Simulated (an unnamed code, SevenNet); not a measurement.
For rock-salt MgSe, the machine-learned potential SevenNet-l3i5 (trained on PBE and PBE+U data) gives:

- equilibrium lattice constant a = 5.508 Å
- bulk modulus = 64.9 GPa
- elastic constant C11 = 109 GPa
- elastic constant C44 = 36.6 GPa
- Voigt–Reuss–Hill shear modulus = 35.0 GPa

Q: What does HSE06 in the unnamed code (PAW) give for the same quantities?

A: 
- lattice constant a: 5.465 Å (decreases by 0.8 %)
- bulk modulus: 66.3 GPa (goes up by 2.2 %)
- elastic constant C11: 125 GPa (increases by 15 %)
- elastic constant C44: 46.4 GPa (rises by 27 %)
- Voigt–Reuss–Hill shear modulus: 45.4 GPa (grows by 30 %)

For comparison: lattice constant a 5.46 Å (measured, room temperature, not corrected to a static lattice; as tabulated in Lucero et al. (2012), arXiv:1111.4515).

Changes are worked out from the printed values.

Unless a cell is named, each level is at its own relaxed cell (SevenNet-l3i5 20.89, HSE06 20.40 Å³/atom).

The unnamed code's density-functional and Hartree–Fock values are scalar-relativistic unless marked +SOC, with PAW data made under PBE.

The unnamed code is a first-principles code.
